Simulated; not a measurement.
# C5H10: a spread of methods and bases, part 2 of 2

Gaussian basis; the settings change from run to run.

## Step 9: B3LYP5/pcseg-2

Options: atoms shaken by 0.08 Å, the search for lower states set to light.

in.yaml reads:

```yaml
crystal:
  periodic: [false, false, false]
  atoms:
    - {symbol: C, position_ang: [-1.501798, 1.522542, 1.200941]}
    - {symbol: C, position_ang: [-0.528358, 0.827498, 0.265748]}
    - {symbol: C, position_ang: [-0.099158, -0.498228, 0.625996]}
    - {symbol: C, position_ang: [0.725629, -1.377965, -0.237503]}
    - {symbol: C, position_ang: [1.147304, -0.632375, -1.439428]}
    - {symbol: H, position_ang: [-2.646513, 1.797815, 0.695239]}
    - {symbol: H, position_ang: [-1.091588, 2.391236, 1.321220]}
    - {symbol: H, position_ang: [-1.598211, 1.000710, 2.121658]}
    - {symbol: H, position_ang: [-0.349924, 1.115281, -0.549817]}
    - {symbol: H, position_ang: [-0.267253, -0.949871, 1.583845]}
    - {symbol: H, position_ang: [1.793269, -1.364556, 0.242950]}
    - {symbol: H, position_ang: [0.368346, -2.351496, -0.428242]}
    - {symbol: H, position_ang: [1.604962, 0.355399, -1.714572]}
    - {symbol: H, position_ang: [0.199364, -0.465408, -2.150072]}
    - {symbol: H, position_ang: [1.748167, -1.308954, -2.031901]}
basis:
  gaussian: {orbitals: pcseg-2}
hamiltonian: {xc: {name: B3LYP5}}
scf: {lower_state_search: light}
```

Run with:

```bash
$ dft run in.yaml --threads 4 --pin off --events-out ev --progress --plain --max-ram 10444MiB
```

What it wrote, shortened:

```text
Functional definition: B3LYP5
  name "B3LYP5"
  cite "Stephens, Devlin, Chabalowski & Frisch, J. Phys. Chem. 98, 11623 (1994) doi:10.1021/j100096a001"
  cite "Becke, Phys. Rev. A 38, 3098 (1988) doi:10.1103/PhysRevA.38.3098"
  cite "Lee, Yang & Parr, Phys. Rev. B 37, 785 (1988) doi:10.1103/PhysRevB.37.785"
  cite "Vosko, Wilk & Nusair, Can. J. Phys. 58, 1200 (1980) doi:10.1139/p80-159"
[...]
1320 factors; their error is unknown
[...]
mean field -5342.85070106 eV, -196.3461417497 hartree, gradient 6.1e-5 eV, S^2 0.000000; 0 other end points of the search recorded, 0 dependent functions left out
reference -5342.85103012 eV, -196.3461538424 hartree; 20, 20 occupied and 270, 270 virtual orbitals, 1320 factors
Total energy: -5342.85103012 eV, -196.3461538424 hartree
```

Run time: 1.1 s. Hardware: 4 threads of AMD EPYC 9R45, shared host; peak memory 0.54 GiB.

## Step 10: B3LYP/aug-pcseg-2

Set apart from the defaults: unrestricted orbitals, a grid of angular degree 47, D4 dispersion, the search for lower states set to off.

in.yaml reads:

```yaml
crystal:
  periodic: [false, false, false]
  atoms:
    - {symbol: C, position_ang: [-1.490684, 1.485142, 1.260719]}
    - {symbol: C, position_ang: [-0.596928, 0.714437, 0.349895]}
    - {symbol: C, position_ang: [-0.042946, -0.455053, 0.645837]}
    - {symbol: C, position_ang: [0.856918, -1.263004, -0.233061]}
    - {symbol: C, position_ang: [1.161000, -0.663760, -1.592768]}
    - {symbol: H, position_ang: [-2.475144, 1.644315, 0.808663]}
    - {symbol: H, position_ang: [-1.080179, 2.477947, 1.471980]}
    - {symbol: H, position_ang: [-1.634053, 0.967999, 2.211816]}
    - {symbol: H, position_ang: [-0.400732, 1.164057, -0.621194]}
    - {symbol: H, position_ang: [-0.251725, -0.889930, 1.623277]}
    - {symbol: H, position_ang: [1.795787, -1.444196, 0.306215]}
    - {symbol: H, position_ang: [0.412076, -2.258379, -0.361870]}
    - {symbol: H, position_ang: [1.653645, 0.307300, -1.498520]}
    - {symbol: H, position_ang: [0.248966, -0.519118, -2.177369]}
    - {symbol: H, position_ang: [1.822100, -1.318457, -2.164119]}
basis:
  gaussian: {orbitals: aug-pcseg-2, final_grid: {core_spheres: 20, valence_spheres: 16, degree: 47}}
magnetization: {spin_polarized: true, initial_magnetization: 0}
hamiltonian: {xc: {name: B3LYP}, dispersion: d4}
scf: {lower_state_search: off}
output: {forces: true}
```

The command is unchanged.

What it wrote, shortened:

```text
Functional definition: B3LYP
  name "B3LYP"
  cite "Stephens, Devlin, Chabalowski & Frisch, J. Phys. Chem. 98, 11623 (1994) doi:10.1021/j100096a001"
  cite "Becke, Phys. Rev. A 38, 3098 (1988) doi:10.1103/PhysRevA.38.3098"
  cite "Lee, Yang & Parr, Phys. Rev. B 37, 785 (1988) doi:10.1103/PhysRevB.37.785"
  cite "Vosko, Wilk & Nusair, Can. J. Phys. 58, 1200 (1980) doi:10.1139/p80-159"
[...]
1630 factors; their error is unknown
[...]
mean field -5350.36520188 eV, -196.6222945613 hartree, gradient 7.2e-6 eV, S^2 0.000000; 0 other end points of the search recorded, 0 dependent functions left out
[...]
reference -5350.36556087 eV, -196.6223077541 hartree; 20, 20 occupied and 440, 440 virtual orbitals, 1630 factors
Total energy: -5350.78109916 eV, -196.6375785045 hartree
Atom 0 at    -1.490684     1.485142     1.260719 Å, force    -0.128501     0.119313     0.120160 eV/Å
[...]
Atom 7 at    -1.634053     0.967999     2.211816 Å, force     0.000551     0.039090    -0.050305 eV/Å
Atom 8 at    -0.400732     1.164057    -0.621194 Å, force    -0.030072    -0.023671     0.096381 eV/Å
Atom 9 at    -0.251725    -0.889930     1.623277 Å, force     0.019335     0.026639    -0.073298 eV/Å
Atom 10 at     1.795787    -1.444196     0.306215 Å, force    -0.046877    -0.002846    -0.033923 eV/Å
Atom 11 at     0.412076    -2.258379    -0.361870 Å, force     0.036394     0.044990     0.005932 eV/Å
Atom 12 at     1.653645     0.307300    -1.498520 Å, force    -0.027753    -0.058494    -0.020642 eV/Å
Atom 13 at     0.248966    -0.519118    -2.177369 Å, force     0.063146    -0.005746     0.023165 eV/Å
Atom 14 at     1.822100    -1.318457    -2.164119 Å, force    -0.035662     0.041097     0.024018 eV/Å
Dipole moment:     0.012967    -0.016384    -0.007644 e Å
Checks for a lower state left out: stability, starts, cluster_reference, orbital_swaps, neighbouring_geometries, increment
```

Wall time 7 s (4 threads of AMD EPYC 9R45, shared host); peak memory 2.4 GiB.

Largest force 0.259 eV/Å, dipole 0.11 D, ⟨S²⟩ 0.000.

## Step 11: The runs in one table

| level | charge | multiplicity | geometry | functions | energy (eV) | time |
| --- | --- | --- | --- | --- | --- | --- |
| wB97X/STO-3G | 0 | 1 | relaxed | 35 | -5283.293 | 0.55 s |
| revPBE/STO-3G | 0 | 1 | scaled | 35 | -5270.065 | 0.25 s |
| wPBEh/def2-SVPD | 0 | 1 | shaken | 180 | -5335.655 | 0.9 s |
| RPBE/ANO-RCC-VTZP | 1 | 2 | relaxed | 290 | -5344.646 | 100 s |
| B97M-V/def2-TZVPD | 0 | 1 | relaxed | 275 | -5350.019 | 2.2 s |
| CAM-B3LYP/ANO-RCC-VTZP | 0 | 1 | shaken | 290 | -5315.190 | 8.5 s |
| r2SCANh/aug-cc-pVTZ | 0 | 1 | relaxed, point charge | 460 | -5346.288 | 6.5 s |
| B3LYP5/pcseg-2 | 0 | 1 | shaken | 290 | -5342.851 | 1.1 s |
| B3LYP/aug-pcseg-2 | 0 | 1 | relaxed | 460 | -5350.781 | 7 s |

## Step 12: What came out

What follows sums up all 2 parts.

```
                                         quantity                     value
                                             runs                         9
                                         quickest     revPBE/STO-3G, 0.25 s
                                          slowest  RPBE/ANO-RCC-VTZP, 100 s
spread of total energies, same state and geometry                   67.5 eV
                  dipole, same state and geometry            0.11 to 0.11 D
```

What this shows: RPBE/ANO-RCC-VTZP took 398 times as long as revPBE/STO-3G. The jobs differ in tasks and options as well as level. The totals spread over 67 eV; they can't be compared across methods or bases. At the PBE0-D4/def2-TZVP geometry and in the same state, runs without warnings or point charges leave forces up to 0.26 eV/Å (B3LYP/aug-pcseg-2), against 165.0 eV/Å where the atoms were moved.
